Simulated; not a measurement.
GaSb:
```yaml
crystal:
  lattice:
    - [0.00000, 3.10690, 3.10690]
    - [3.10690, 0.00000, 3.10690]
    - [3.10690, 3.10690, 0.00000]
  atoms:
    - { symbol: Sb, position: [0.75000, 0.75000, 0.75000] }
    - { symbol: Ga, position: [0.00000, 0.00000, 0.00000] }
```

Relaxed with PBE.

**Question.** List the phonon frequencies at the special points (DFPT on a 4×4×4 q-mesh, Fourier-interpolated; plane-wave PAW PBE).

**Answer.** In cm⁻¹; no LO–TO term at Γ, as the run had none.

```csv
q,frequencies
Γ,0 0 0 209 209 209
X,53 53 148 192 192 195
U,59 71 134 175 192 200
K,59 71 134 175 192 200
L,43 43 145 187 202 202
W,71 75 130 170 193 197
```

Space group F-43m (zinc blende). The cell was relaxed with PBE under the symmetry of its start; phonons on a q-mesh show no instability. The measured gap is 0.84 eV (E0, Γ; static lattice; as given in arXiv:2302.06325), which this level misses. As this level gives no gap, phonon frequencies hold no LO–TO term and depend on the k-mesh and smearing (Fermi–Dirac, 0.1 eV here). Spin–orbit coupling is left out wherever it is not named.

Potentials: the later of the program's two PAW sets.
